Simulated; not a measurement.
**The cluster Mg4H3 (doublet): single points with varied inputs**

Aim: run the cluster Mg4H3 (doublet) under a spread of inputs, and see what each costs and gives.

Method: the settings change from run to run; program: unnamed code, Gaussian basis.

## (1) The molecule

The structure was relaxed beforehand with r2SCAN-D4 in a triple-zeta def2 set.

7 atoms, charge 0, spin multiplicity 2.

Atoms are counted from 1 here; the program's logs count them from 0.

Bond lengths: Mg1–Mg3 3.107 Å, Mg1–Mg4 3.098 Å, Mg1–H5 1.715 Å, Mg1–H6 1.861 Å, Mg2–Mg3 3.107 Å, Mg2–Mg4 3.098 Å, Mg2–H6 1.860 Å, Mg2–H7 1.716 Å, Mg3–Mg4 3.127 Å. Angles: Mg3–Mg1–Mg4 60.5°, Mg3–Mg1–H5 144.1°, Mg3–Mg1–H6 68.8°, Mg4–Mg1–H5 143.9°, Mg4–Mg1–H6 69.9°, H5–Mg1–H6 134.6°, Mg3–Mg2–Mg4 60.5°, Mg3–Mg2–H6 68.8°, Mg3–Mg2–H7 144.1°, Mg4–Mg2–H6 69.9°, Mg4–Mg2–H7 143.9°, H6–Mg2–H7 134.6°, Mg1–Mg3–Mg2 69.7°, Mg1–Mg3–Mg4 59.6°, Mg2–Mg3–Mg4 59.6°, Mg1–Mg4–Mg2 69.9°, Mg1–Mg4–Mg3 59.9°, Mg2–Mg4–Mg3 59.9° and more.

As a file:

```xyz
7
H3Mg4
Mg   -1.3605    1.1464   -0.2365
Mg    0.9624   -1.4725    0.3542
Mg    1.4313    1.5126    1.0765
Mg    1.1919    0.6259   -1.9127
H    -2.9575    1.7677   -0.3015
H    -0.6142   -0.4940    0.2262
H     1.3466   -3.0861    0.7937
```

## (2) BLYP/6-31G

Set apart from the defaults: a point charge of -1.00 e beside it, D3(BJ) with three-body dispersion.

File in.yaml:

```yaml
crystal:
  periodic: [false, false, false]
  atoms:
    - {symbol: Mg, position_ang: [-1.360473, 1.146437, -0.236491]}
    - {symbol: Mg, position_ang: [0.962409, -1.472542, 0.354240]}
    - {symbol: Mg, position_ang: [1.431277, 1.512631, 1.076519]}
    - {symbol: Mg, position_ang: [1.191923, 0.625860, -1.912668]}
    - {symbol: H, position_ang: [-2.957457, 1.767720, -0.301472]}
    - {symbol: H, position_ang: [-0.614227, -0.494033, 0.226221]}
    - {symbol: H, position_ang: [1.346558, -3.086083, 0.793651]}
basis:
  gaussian: {orbitals: 6-31G, point_charges: [{charge: -1.00, position_ang: [5.908, 0.050, 0.787]}]}
magnetization: {spin_polarized: true, initial_magnetization: 1}
hamiltonian: {xc: {name: BLYP}, dispersion: d3bjatm}
scf: {omitted_lower_state_checks: [starts]}
output: {forces: true}
```

Launch:

```sh
$ dft run in.yaml --threads 4 --pin off --events-out ev --progress --plain --max-ram 3916MiB
```

Output, cut to the lines that bear on the results:

```text
Functional definition: BLYP
  name "BLYP"
  cite "Becke, Phys. Rev. A 38, 3098 (1988) doi:10.1103/PhysRevA.38.3098"
  cite "Lee, Yang & Parr, Phys. Rev. B 37, 785 (1988) doi:10.1103/PhysRevB.37.785"
[...]
792 factors; their error is unknown
[...]
mean field -21823.53479506 eV, -802.0001111951 hartree, gradient 1.9e-5 eV, S^2 0.755583; 0 other end points of the search recorded, 0 dependent functions left out
[...]
reference -21823.53517690 eV, -802.0001252276 hartree; 26, 25 occupied and 32, 33 virtual orbitals, 792 factors
Total energy: -21824.02002857 eV, -802.0179431980 hartree
Atom 0 at    -1.360473     1.146437    -0.236491 Å, force     0.243418     0.000910    -0.004256 eV/Å
Atom 1 at     0.962409    -1.472542     0.354240 Å, force     0.224550     0.045286    -0.010632 eV/Å
Atom 2 at     1.431277     1.512631     1.076519 Å, force     0.257880     0.060703     0.140304 eV/Å
Atom 3 at     1.191923     0.625860    -1.912668 Å, force     0.069104    -0.026998    -0.134827 eV/Å
Atom 4 at    -2.957457     1.767720    -0.301472 Å, force    -0.352575     0.112978    -0.001427 eV/Å
Atom 5 at    -0.614227    -0.494033     0.226221 Å, force    -0.172283    -0.028321    -0.030224 eV/Å
Atom 6 at     1.346558    -3.086083     0.793651 Å, force    -0.065934    -0.269378     0.061234 eV/Å
Dipole moment:     1.364790     0.422347     0.021923 e Å
Checks for a lower state left out: starts
```

Wall time 1.5 s (4 threads of Arm Neoverse V2, shared host).

Largest force 0.370 eV/Å, dipole 6.86 D, ⟨S²⟩ 0.756.

## (3) B2GP-PLYP/6-31G

Changes to in.yaml since step 2:

```diff
@@ -11,6 +11,5 @@
 basis:
-  gaussian: {orbitals: 6-31G, point_charges: [{charge: -1.00, position_ang: [5.908, 0.050, 0.787]}]}
+  gaussian: {orbitals: 6-31G}
 magnetization: {spin_polarized: true, initial_magnetization: 1}
-hamiltonian: {xc: {name: BLYP}, dispersion: d3bjatm}
-scf: {omitted_lower_state_checks: [starts]}
+hamiltonian: {xc: {name: B2GP-PLYP}}
 output: {forces: true}
```

The command is unchanged.

Output, cut to the lines that bear on the results:

```text
Functional definition: B2GP-PLYP
  name "B2GP-PLYP"
  cite "Karton, Tarnopolsky, Lamère, Schatz & Martin, J. Phys. Chem. A 112, 12868 (2008) doi:10.1021/jp801805p"
  cite "Becke, Phys. Rev. A 38, 3098 (1988) doi:10.1103/PhysRevA.38.3098"
  cite "Lee, Yang & Parr, Phys. Rev. B 37, 785 (1988) doi:10.1103/PhysRevB.37.785"
[...]
624 factors; integrals over basis functions are off by at most 9.4e-5 eV
[...]
mean field -21803.64741664 eV, -801.2692635186 hartree, gradient 7.9e-6 eV, S^2 0.778852; 6 other end points of the search recorded, 0 dependent functions left out
4 core orbitals not correlated: weight in the atoms' cores, before any rotation towards them, 1.000 or more for the frozen orbitals, at most 0.000 for the correlated occupied ones
reference -21803.64755409 eV, -801.2692685699 hartree; 22, 21 occupied and 32, 33 virtual orbitals, 624 factors
second order -3.65469227 eV of doubles, -0.00000000 eV of singles
[...]
Total energy: -21804.96324331 eV, -801.3176192568 hartree
Atom 0 at    -1.360473     1.146437    -0.236491 Å, force    -0.112402    -0.041417     0.025099 eV/Å
Atom 1 at     0.962409    -1.472542     0.354240 Å, force    -0.057368    -0.109139     0.040768 eV/Å
Atom 2 at     1.431277     1.512631     1.076519 Å, force     0.128653     0.168418     0.241226 eV/Å
Atom 3 at     1.191923     0.625860    -1.912668 Å, force     0.082713     0.004095    -0.306912 eV/Å
Atom 4 at    -2.957457     1.767720    -0.301472 Å, force    -0.163754     0.088283    -0.014163 eV/Å
Atom 5 at    -0.614227    -0.494033     0.226221 Å, force     0.059247     0.050289    -0.027542 eV/Å
Atom 6 at     1.346558    -3.086083     0.793651 Å, force     0.062910    -0.160528     0.041525 eV/Å
Dipole moment:     0.685720     0.558320    -0.225140 e Å
```

Run time: 5.5 s. Hardware: 4 threads of Arm Neoverse V2, shared host.

Largest force 0.321 eV/Å, dipole 4.38 D, ⟨S²⟩ 0.779.

## (4) wB97X-V/def2-TZVPD

This run has the search for lower states set to light.

Changes to in.yaml since step 3:

```diff
@@ -11,5 +11,6 @@
 basis:
-  gaussian: {orbitals: 6-31G}
+  gaussian: {orbitals: def2-TZVPD}
 magnetization: {spin_polarized: true, initial_magnetization: 1}
-hamiltonian: {xc: {name: B2GP-PLYP}}
+hamiltonian: {xc: {name: wB97X-V}}
+scf: {lower_state_search: light}
 output: {forces: true}
```

Same command.

Output, cut to the lines that bear on the results:

```text
Functional definition: wB97X-V
  name "wB97X-V"
  cite "Mardirossian & Head-Gordon, Phys. Chem. Chem. Phys. 16, 9904 (2014) doi:10.1039/C3CP54374A"
  cite "Becke, J. Chem. Phys. 107, 8554 (1997) doi:10.1063/1.475007"
  cite "Vydrov & Van Voorhis, J. Chem. Phys. 133, 244103 (2010) doi:10.1063/1.3521275"
[...]
      + integral(e_c_pw_opposite_spin*poly(b97_u_opposite, cos0, cos1)) + vv10(b, c)
1385 factors; their error is unknown
592 factors; integrals over basis functions are off by at most 1.4e-5 eV
[...]
mean field -21820.72798424 eV, -801.8969628002 hartree, gradient 5.2e-5 eV, S^2 0.768283; 6 other end points of the search recorded, 0 dependent functions left out
[...]
reference -21820.72798147 eV, -801.8969626983 hartree; 26, 25 occupied and 141, 142 virtual orbitals, 1385 factors
Total energy: -21820.72798147 eV, -801.8969626983 hartree
Atom 0 at    -1.360473     1.146437    -0.236491 Å, force    -0.056920    -0.019955     0.010482 eV/Å
Atom 1 at     0.962409    -1.472542     0.354240 Å, force    -0.025781    -0.060714     0.020110 eV/Å
Atom 2 at     1.431277     1.512631     1.076519 Å, force     0.045066     0.065870     0.115459 eV/Å
Atom 3 at     1.191923     0.625860    -1.912668 Å, force     0.021796    -0.011095    -0.134664 eV/Å
Atom 4 at    -2.957457     1.767720    -0.301472 Å, force     0.048769    -0.007330    -0.000658 eV/Å
Atom 5 at    -0.614227    -0.494033     0.226221 Å, force    -0.031262    -0.023019     0.004733 eV/Å
Atom 6 at     1.346558    -3.086083     0.793651 Å, force    -0.001668     0.056244    -0.015461 eV/Å
Dipole moment:     0.656904     0.535198    -0.214650 e Å
```

Wall time 23 s (4 threads of Arm Neoverse V2, shared host); peak memory 0.93 GiB.

Largest force 0.140 eV/Å, dipole 4.20 D, ⟨S²⟩ 0.768.

## (5) r2SCANh/def2-SVP

Changes to in.yaml since step 4:

```diff
@@ -11,6 +11,5 @@
 basis:
-  gaussian: {orbitals: def2-TZVPD}
+  gaussian: {orbitals: def2-SVP}
 magnetization: {spin_polarized: true, initial_magnetization: 1}
-hamiltonian: {xc: {name: wB97X-V}}
-scf: {lower_state_search: light}
-output: {forces: true}
+hamiltonian: {xc: {name: r2SCANh}}
+scf: {omitted_lower_state_checks: [starts]}
```

Same command.

Output, cut to the lines that bear on the results:

```text
Functional definition: r2SCANh
  name "r2SCANh"
  cite "Bursch, Neugebauer, Ehlert & Grimme, J. Chem. Phys. 156, 134105 (2022) doi:10.1063/5.0086040"
  cite "Furness, Kaplan, Ning, Perdew & Sun, J. Phys. Chem. Lett. 11, 8208 (2020) doi:10.1021/acs.jpclett.0c02405"
  cite "Furness, Kaplan, Ning, Perdew & Sun, J. Phys. Chem. Lett. 11, 9248 (2020) doi:10.1021/acs.jpclett.0c03077"
  parent r2scan
[...]
729 factors; integrals over basis functions are off by at most 5.5e-4 eV
[...]
mean field -21813.91133628 eV, -801.6464556080 hartree, gradient 2.0e-5 eV, S^2 0.786290; 0 other end points of the search recorded, 0 dependent functions left out
reference -21813.91136560 eV, -801.6464566854 hartree; 26, 25 occupied and 61, 62 virtual orbitals, 729 factors
Total energy: -21813.91136560 eV, -801.6464566854 hartree
Checks for a lower state left out: starts
```

It took 7 s on 4 threads of Arm Neoverse V2, shared host.

⟨S²⟩ 0.786.

## (6) All runs side by side

| level | charge | multiplicity | geometry | functions | energy (eV) | time |
| --- | --- | --- | --- | --- | --- | --- |
| BLYP/6-31G | 0 | 2 | relaxed, point charge | 58 | -21824.020 | 1.5 s |
| B2GP-PLYP/6-31G | 0 | 2 | relaxed | 58 | -21804.963 | 5.5 s |
| wB97X-V/def2-TZVPD | 0 | 2 | relaxed | 167 | -21820.728 | 23 s |
| r2SCANh/def2-SVP | 0 | 2 | relaxed | 87 | -21813.911 | 7 s |

## (7) Outcome

```
                                         quantity                     value
                                             runs                         4
                                         quickest         BLYP/6-31G, 1.5 s
                                          slowest  wB97X-V/def2-TZVPD, 23 s
spread of total energies, same state and geometry                   15.8 eV
                  dipole, same state and geometry            4.20 to 4.38 D
```

**Reading.** wB97X-V/def2-TZVPD took 15 times as long as BLYP/6-31G. The jobs differ in tasks and options as well as level. At the r2SCAN-D4/def2-TZVP geometry and in the same state, the sound runs without point charges leave forces up to 0.32 eV/Å (B2GP-PLYP/6-31G).
